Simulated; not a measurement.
# C₂H₃FO₂: inputs that go wrong

3 inputs were typed for C₂H₃FO₂. Each is run as it stands; the log then has to tell whether the result can be used.

Program: an electronic-structure code, Gaussian basis. Level of theory: the settings change from run to run. These are calculated values, not measurements.

## Step 1: The geometry

The structure was relaxed beforehand with PBE0-D4 in a triple-zeta def2 set.

SMILES `O=COCF`, 8 atoms, charge 0, spin multiplicity 1.

Atoms are counted from 1 here; the program's logs count them from 0.

Bond lengths: O1–C2 1.196 Å, C2–O3 1.334 Å, C2–H6 1.099 Å, O3–C4 1.414 Å, C4–F5 1.349 Å, C4–H7 1.092 Å, C4–H8 1.092 Å. Angles: O1–C2–O3 125.2°, O1–C2–H6 125.4°, O3–C2–H6 109.4°, C2–O3–C4 115.0°, O3–C4–F5 105.8°, O3–C4–H7 110.1°, O3–C4–H8 110.1°, F5–C4–H7 109.7°, F5–C4–H8 109.7°, H7–C4–H8 111.4°.

## Step 2: Attempt 1

in.yaml reads:

```yaml
crystal:
  periodic: [false, false, false]
  atoms:
    - {symbol: O, position_ang: [0.561351, -0.695607, 1.563357]}
    - {symbol: C, position_ang: [0.375745, 0.425182, 1.190687]}
    - {symbol: O, position_ang: [-0.041530, 0.770526, -0.028021]}
    - {symbol: C, position_ang: [-0.266115, -0.310093, -0.912333]}
    - {symbol: F, position_ang: [-0.658794, 0.244782, -2.077600]}
    - {symbol: H, position_ang: [0.521610, 1.329725, 1.796698]}
    - {symbol: H, position_ang: [0.659924, -0.869120, -1.063806]}
    - {symbol: H, position_ang: [-1.059992, -0.952496, -0.524682]}
basis:
  gaussian: {orbitals: "6-311G**"}
total_charge: -1
magnetization: {spin_polarized: true, initial_magnetization: 1}
hamiltonian: {xc: {name: rPW86-PBE}}
output: {forces: true}
```

Run with:

```sh
$ dft run in.yaml --threads 2 --pin off --events-out ev --progress --plain --max-ram 4352MiB
```

The log of the run:

```text
Error: <dir> can't be read: No such file or directory (os error 2)
```

Run time: 0.05 s. Hardware: 2 threads of Arm Neoverse V1, shared host.

Diagnosis: The run ended at the input check. Its message: «<dir> can't be read: No such file or directory (os error 2)» No basis of that name is known. Remedy: name a listed orbital basis. The input also asks for charge -1 and multiplicity 2, not those of the species named; set them back first.

## Step 3: Attempt 2

in.yaml reads:

```yaml
crystal:
  periodic: [false, false, false]
  atoms:
    - {symbol: O, position_ang: [1.407195, -1.370878, 3.447849]}
    - {symbol: C, position_ang: [0.920679, 0.895406, 2.323363]}
    - {symbol: O, position_ang: [0.106317, 2.063905, 0.209566]}
    - {symbol: C, position_ang: [-0.142512, -0.546890, -1.574963]}
    - {symbol: F, position_ang: [-1.581096, 0.688980, -4.579896]}
    - {symbol: H, position_ang: [1.067758, 3.629836, 3.941148]}
    - {symbol: H, position_ang: [1.032203, -1.372742, -2.337032]}
    - {symbol: H, position_ang: [-2.619844, -2.003062, -1.245843]}
basis:
  gaussian: {orbitals: pcseg-2}
magnetization: {spin_polarized: true, initial_magnetization: 2}
hamiltonian: {xc: {name: revPBE}}
accuracy: high
scf: {lower_state_search: off}
```

Same command.

The log of the run, shortened:

```text
Functional definition: revPBE
  name "revPBE"
  cite "Zhang & Yang, Phys. Rev. Lett. 80, 890 (1998) doi:10.1103/PhysRevLett.80.890"
  cite "Perdew, Burke & Ernzerhof, Phys. Rev. Lett. 77, 3865 (1996) doi:10.1103/PhysRevLett.77.3865"
[...]
2873 factors; integrals over basis functions are off by at most 3.9e-8 eV
[...]
mean field -8904.52446305 eV, -327.2352383137 hartree, gradient 4.7e-8 eV, S^2 5.100697; 0 other end points of the search recorded, 0 dependent functions left out
reference -8904.52447132 eV, -327.2352386175 hartree; 21, 19 occupied and 171, 173 virtual orbitals, 2873 factors
Total energy: -8904.52447132 eV, -327.2352386175 hartree
Checks for a lower state left out: stability, starts, cluster_reference, orbital_swaps, neighbouring_geometries, increment
```

Wall time 13 s (2 threads of Arm Neoverse V1, shared host).

What is wrong: It ended without an error, which proves nothing about the input. The geometry is stretched to more than twice its size. The shortest distance is 1.63 Å (C4–H7), against 1.09 Å in the relaxed molecule. It also asks for charge 0 and multiplicity 3, another species or state than the molecule above. Its coordinates are also moved off the relaxed structure. Its energy is no property of the relaxed molecule. To mend it, use the relaxed coordinates, and set charge and spin to those of the species named.

## Step 4: Attempt 3

in.yaml reads:

```yaml
crystal:
  periodic: [false, false, false]
  atoms:
    - {symbol: O, position_ang: [0.508867, -0.603208, 1.582583]}
    - {symbol: C, position_ang: [0.510666, 0.257572, 1.138211]}
    - {symbol: O, position_ang: [0.059011, 0.817444, -0.103848]}
    - {symbol: C, position_ang: [-0.324648, -0.275027, -1.113564]}
    - {symbol: F, position_ang: [-0.822872, 0.192440, -1.976334]}
    - {symbol: H, position_ang: [0.639238, 1.403670, 1.647406]}
    - {symbol: H, position_ang: [0.417636, -0.976394, -1.001565]}
    - {symbol: H, position_ang: [-1.102656, -0.842079, -0.633841]}
basis:
  gaussian: {orbitals: STO-3G, point_charges: [{charge: 2.00, position_ang: [4.864, 0.182, -0.974]}]}
hamiltonian: {xc: {name: PBE}, dispersion: d4}
accuracy: high
relax: {f_tol: 0.001, max_steps: 2}
```

Launched as before.

The log of the run:

```text
Functional definition: PBE
  name "PBE"
  cite "Perdew, Burke & Ernzerhof, Phys. Rev. Lett. 77, 3865 (1996) doi:10.1103/PhysRevLett.77.3865"
  parent pbe
  parameter kappa = 0.804
  parameter beta = 0.06672455060314922
  exchange = pbe_x(kappa = kappa, mu = beta*pi^2/3)
  correlation = pbe_c(beta = beta)
561 factors; integrals over basis functions are off by at most 1.4e-9 eV
mean field evaluation 1: about -8788.6848 eV, gradient 2.5e1 eV
mean field evaluation 2: about -8784.2353 eV, gradient 4.9e1 eV
mean field evaluation 4: about -8790.6106 eV, gradient 2.9e0 eV
mean field evaluation 8: about -8790.5594 eV, gradient 8.0e-2 eV
mean field evaluation 16: about -8790.5594 eV, gradient 7.3e-6 eV
mean field -8790.55940286 eV, -323.0470996000 hartree, gradient 5.1e-8 eV, S^2 0.000000; 0 other end points of the search recorded, 0 dependent functions left out
the calculation of the forces begins
reference -8790.55940457 eV, -323.0470996629 hartree; 20, 20 occupied and 8, 8 virtual orbitals, 561 factors
relax step   1: F+E_penalty+E_count = -8790.67330845 eV  Δ(F+E_penalty+E_count) = +0.000e0 eV  max|allowed force component| = 5.903e1 eV/Å  Δτ_max = 0.0000 Å  (27 SCF iters, accepted)
these checks for a lower state are left out or cut short: starts, cluster_reference, orbital_swaps, neighbouring_geometries, increment
562 factors; integrals over basis functions are off by at most 1.4e-9 eV
mean field -8801.12037360 eV, -323.4352081161 hartree, gradient 3.2e-8 eV, S^2 0.000000; 0 other end points of the search recorded, 0 dependent functions left out
the calculation of the forces begins
reference -8801.12037537 eV, -323.4352081811 hartree; 20, 20 occupied and 8, 8 virtual orbitals, 562 factors
relax step   2: F+E_penalty+E_count = -8801.23193863 eV  Δ(F+E_penalty+E_count) = -1.056e1 eV  max|allowed force component| = 4.935e0 eV/Å  Δτ_max = 0.1919 Å  (45 SCF iters, accepted)
Error: geometry relaxation did not converge after 2 steps: max|allowed force component| = 4.93e0 eV/Å (threshold 1.0e-3). Raise `relax.max_steps` over both its present limit and 2, loosen `relax.f_tol`, or start from a geometry closer to equilibrium. Where this run's directory can be resumed (`checkpoint.write`), a resume goes on for up to `relax.max_steps` more
```

It took 3.3 s on 2 threads of Arm Neoverse V1, shared host.

Diagnosis: The run did not converge. The relaxation is allowed too few steps for its threshold. The start was also shaken off the relaxed geometry, so there is far to go. To mend it, raise relax.max_steps, and remove the point charge.

## Step 5: Summary

| attempt | level | ended | cause | time |
| --- | --- | --- | --- | --- |
| 1 | rPW86-PBE/6-311G** | refused | no basis of that name is known | 0.05 s |
| 2 | revPBE/pcseg-2 | converged | the geometry is stretched to more than twice its size | 13 s |
| 3 | PBE/STO-3G | not converged | the relaxation is allowed too few steps for its threshold | 3.3 s |

**Reading.** 1 refused, 1 converged, 1 not converged. A refusal costs next to no computing time. The dangerous case is the input that converges on a wrong geometry, charge, spin, basis or grid: often only a look at the input shows it.
